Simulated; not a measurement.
# SiH3+ (triplet): one geometry, many settings at scale of all distances = 1.760

Aim: run SiH3+ (triplet) at one geometry under a spread of methods and options, and see what each costs and gives.

The runs use an electronic-structure code, Gaussian basis; the settings change from run to run.

13 further runs of the same task are left out: 10 that didn't finish, 3 set aside as unsound or not needed.

### 1 The geometry

The geometry derives from a PBE0/def2-TZVP stationary point (not a proven minimum). All distances are scaled together.

4 atoms, charge 1, spin multiplicity 3.

Atoms are counted from 1 here; the program's logs count them from 0.

No contacts short enough for the rule that draws bonds.

### 2 MP2 on ROHF/cc-pVDZ

File in.yaml:

```yaml
crystal:
  periodic: [false, false, false]
  atoms:
    - {symbol: Si, position_ang: [0.000000, 0.119064, -0.138532]}
    - {symbol: H, position_ang: [0.000000, -2.156874, -1.449261]}
    - {symbol: H, position_ang: [0.773205, -0.580381, 2.654683]}
    - {symbol: H, position_ang: [-0.773205, -0.580381, 2.654683]}
basis:
  gaussian: {orbitals: cc-pVDZ, fitting: {mean_field: def2-universal-jkfit}}
total_charge: 1
magnetization: {spin_polarized: false, initial_magnetization: 2}
hamiltonian: {pseudopotentials: {relativity: scalar}}
correlation: {method: mp2, electrons: outside_noble_gas}
accuracy: high
```

Command:

```sh
$ dft run in.yaml --threads 1 --pin off --events-out ev --progress --plain --max-ram 2393MiB
```

Output:

```text
Functional definition: HF
  name "HF"
  cite "Fock, Z. Phys. 61, 126 (1930) doi:10.1007/BF01340294"
  parent pbe
  exchange = exact_x
  correlation = 0
182 factors; integrals over basis functions are off by at most 5.9e-1 eV
mean field evaluation 1: about -7906.5444 eV, gradient 6.8e0 eV
mean field evaluation 2: about -7907.8893 eV, gradient 3.0e0 eV
mean field evaluation 4: about -7908.0952 eV, gradient 3.4e-1 eV
mean field evaluation 8: about -7897.5593 eV, gradient 2.3e1 eV
mean field evaluation 16: about -7907.6891 eV, gradient 6.4e-3 eV
mean field evaluation 32: about -7907.6891 eV, gradient 1.6e-8 eV
mean field evaluation 64: about -7907.6865 eV, gradient 2.5e-1 eV
mean field -7908.09671093 eV, -290.6171938261 hartree, gradient 3.5e-8 eV, S^2 2.000000; 11 other end points of the search recorded, 0 dependent functions left out
unrestricted determinant -7908.69639373 eV, -290.6392317625 hartree, S^2 2.5848
5 core orbitals not correlated: weight in the atoms' cores, before any rotation towards them, 1.000 or more for the frozen orbitals, at most 0.000 for the correlated occupied ones
reference -7908.09671093 eV, -290.6171938261 hartree; 4, 2 occupied and 24, 26 virtual orbitals, 182 factors
second order -2.03925600 eV of doubles, -0.06876214 eV of singles
Total energy: -7910.20472907 eV, -290.6946620639 hartree
Relativity: scalar
```

Run time: 0.78 s. Hardware: 1 thread of Arm Neoverse N1, shared host.

### 3 CASSCF(4,7)/def2-mTZVP

Edit in.yaml of step 2 so:

```diff
@@ -8,3 +8,3 @@
 basis:
-  gaussian: {orbitals: cc-pVDZ, fitting: {mean_field: def2-universal-jkfit}}
+  gaussian: {orbitals: def2-mTZVP}
 total_charge: 1
@@ -12,3 +12,2 @@
 hamiltonian: {pseudopotentials: {relativity: scalar}}
-correlation: {method: mp2, electrons: outside_noble_gas}
-accuracy: high
+correlation: {active_space: {window: {electrons: 4, orbitals: 7}, states: [{multiplicity: 3, weights: [1, 1]}]}}
```

The command is unchanged.

Output, cut to the lines that bear on the results:

```text
Functional definition: HF
  name "HF"
  cite "Fock, Z. Phys. 61, 126 (1930) doi:10.1007/BF01340294"
  parent pbe
[...]
500 factors; integrals over basis functions are off by at most 2.3e-7 eV
[...]
mean field -7907.93778427 eV, -290.6113533793 hartree, gradient 9.9e-7 eV, S^2 2.000000; 12 other end points of the search recorded, 0 dependent functions left out
reference -7907.93778427 eV, -290.6113533793 hartree; 9, 7 occupied and 22, 24 virtual orbitals, 500 factors
state -7909.48423629 eV, -290.6681844426 hartree
state -7909.18388746 eV, -290.6571468267 hartree
Total energy: -7909.33406187 eV, -290.6626656346 hartree
Relativity: scalar
```

Run time: 6.5 s. Hardware: 1 thread of Arm Neoverse N1, shared host.

From the report: 441 determinants; active occupations (of the averaged states) 1.80, 1.00, 0.50, 0.50, 0.20, 0.00, 0.00.

### 4 CCSD(T) on ROHF/aug-cc-pVDZ

File in.yaml:

```yaml
crystal:
  periodic: [false, false, false]
  atoms:
    - {symbol: Si, position_ang: [0.000000, 0.119064, -0.138532]}
    - {symbol: H, position_ang: [0.000000, -2.156874, -1.449261]}
    - {symbol: H, position_ang: [0.773205, -0.580381, 2.654683]}
    - {symbol: H, position_ang: [-0.773205, -0.580381, 2.654683]}
basis:
  gaussian: {orbitals: aug-cc-pVDZ}
total_charge: 1
magnetization: {spin_polarized: false, initial_magnetization: 2}
correlation: {method: ccsd_t, electrons: outside_noble_gas}
output: {forces: true}
```

The command is unchanged.

Output, cut to the lines that bear on the results:

```text
Functional definition: HF
  name "HF"
  cite "Fock, Z. Phys. 61, 126 (1930) doi:10.1007/BF01340294"
  parent pbe
[...]
532 factors; integrals over basis functions are off by at most 7.4e-4 eV
[...]
mean field -7893.45616841 eV, -290.0791638122 hartree, gradient 2.8e-6 eV, S^2 2.000000; 13 other end points of the search recorded, 0 dependent functions left out
[...]
determinant -7893.45616841 eV, -290.0791638122 hartree, with singles and doubles -7896.75430141 eV, -290.2003679647 hartree
determinant -7893.02343430 eV, -290.0632611272 hartree, with singles and doubles -7896.40822780 eV, -290.1876499940 hartree
determinant -7892.74115630 eV, -290.0528876018 hartree, with singles and doubles -7896.10276749 eV, -290.1764245346 hartree
determinant -7891.29325590 eV, -289.9996782437 hartree, with singles and doubles -7894.56113456 eV, -290.1197705692 hartree
[...]
5 core orbitals not correlated: weight in the atoms' cores, before any rotation towards them, 1.000 or more for the frozen orbitals, at most 0.000 for the correlated occupied ones
reference -7893.45616841 eV, -290.0791638122 hartree; 4, 2 occupied and 45, 47 virtual orbitals, 532 factors
second order -2.12967004 eV of doubles, -0.07029700 eV of singles
cycle   1  -3.27898827 eV  change    8.2e-7 eV  update   3.4e-6
[...]
cycle   6  -3.27898647 eV  change    6.4e-8 eV  update   1.5e-7
perturbative correction -0.04624899 eV, -0.0016996189 hartree
[...]
Total energy: -7896.78140387 eV, -290.2013639614 hartree
Atom 0 at     0.000000     0.119064    -0.138532 Å, force     0.000000    -0.347665     0.240123 eV/Å
Atom 1 at     0.000000    -2.156874    -1.449261 Å, force    -0.000000     0.256578     0.158475 eV/Å
Atom 2 at     0.773205    -0.580381     2.654683 Å, force    -3.241852     0.045543    -0.199299 eV/Å
Atom 3 at    -0.773205    -0.580381     2.654683 Å, force     3.241852     0.045543    -0.199299 eV/Å
Dipole moment:     0.000000    -0.028453    -0.072547 e Å
```

It took 17 s on 1 thread of Arm Neoverse N1, shared host.

From the report: correlation -3.3252 eV; T1 0.028; largest double amplitude 0.19.

### 5 CCSD(T)/cc-pVDZ

Edit in.yaml of step 4 so:

```diff
@@ -8,6 +8,8 @@
 basis:
-  gaussian: {orbitals: aug-cc-pVDZ}
+  gaussian: {orbitals: cc-pVDZ}
 total_charge: 1
 magnetization: {spin_polarized: false, initial_magnetization: 2}
-correlation: {method: ccsd_t, electrons: outside_noble_gas}
-output: {forces: true}
+hamiltonian: {xc: {name: r2SCAN}}
+correlation: {method: ccsd_t, electrons: outside_noble_gas, diis_vectors: 1}
+accuracy: high
+scf: {omitted_lower_state_checks: [cluster_reference]}
```

Launched as before.

Output, cut to the lines that bear on the results:

```text
Functional definition: r2SCAN
  name "r2SCAN"
  cite "Furness, Kaplan, Ning, Perdew & Sun, J. Phys. Chem. Lett. 11, 8208 (2020) doi:10.1021/acs.jpclett.0c02405"
  cite "Furness, Kaplan, Ning, Perdew & Sun, J. Phys. Chem. Lett. 11, 9248 (2020) doi:10.1021/acs.jpclett.0c03077"
  parent r2scan
[...]
632 factors; integrals over basis functions are off by at most 3.5e-9 eV
[...]
mean field -7908.01039394 eV, -290.6140217355 hartree, gradient 6.1e-8 eV, S^2 2.000000; 8 other end points of the search recorded, 0 dependent functions left out
5 core orbitals not correlated: weight in the atoms' cores, before any rotation towards them, 1.000 or more for the frozen orbitals, at most 0.000 for the correlated occupied ones
reference -7892.87314578 eV, -290.0577381257 hartree; 4, 2 occupied and 24, 26 virtual orbitals, 632 factors
second order -2.23644534 eV of doubles, -0.32923201 eV of singles
cycle   1  -3.12211330 eV  change   -5.6e-1 eV  update   9.3e-2
[...]
cycle  54  -3.60472936 eV  change  -3.4e-10 eV  update  7.3e-10
perturbative correction -0.04730178 eV, -0.0017383085 hartree
Total energy: -7896.52517692 eV, -290.1919477949 hartree
Checks for a lower state left out: cluster_reference
```

Run time: 32 s. Hardware: 1 thread of Arm Neoverse N1, shared host.

From the report: correlation -3.6520 eV; T1 0.060; largest double amplitude 0.22. The orbitals are Kohn-Sham ones, so correlation energy and T1 don't compare with those on Hartree-Fock orbitals.

### 6 All runs side by side

Where basis and cores are those of an earlier FCI/cc-pVDZ run (-7896.5661 eV), and the state is the same kind, the miss against it is given.

| level | correlated | functions | energy (eV) | from FCI (meV) | time |
| --- | --- | --- | --- | --- | --- |
| MP2 on ROHF/cc-pVDZ (relativity set) | outside noble gas | 33 | -7910.2047 |  | 0.78 s |
| CASSCF(4,7)/def2-mTZVP (mean of several states, relativity set) |  | 31 | -7909.3341 |  | 6.5 s |
| CCSD(T) on ROHF/aug-cc-pVDZ | outside noble gas | 54 | -7896.7814 |  | 17 s |
| CCSD(T)/cc-pVDZ (on r2SCAN orbitals) | outside noble gas | 33 | -7896.5252 | 40.9 | 32 s |

### 7 Outcome

| quantity | value |
| --- | --- |
| runs | 4 |
| quickest | MP2 on ROHF/cc-pVDZ (relativity set), 0.78 s |
| slowest | CCSD(T)/cc-pVDZ (on r2SCAN orbitals), 32 s |

What this shows: Total energies in different bases, with other cores or another treatment of relativity can't be set against each other. CCSD(T)/cc-pVDZ (on r2SCAN orbitals) took 40 times as long as MP2 on ROHF/cc-pVDZ (relativity set); the jobs differ in more than the method. Cores frozen from Kohn-Sham orbitals shift the total energy.
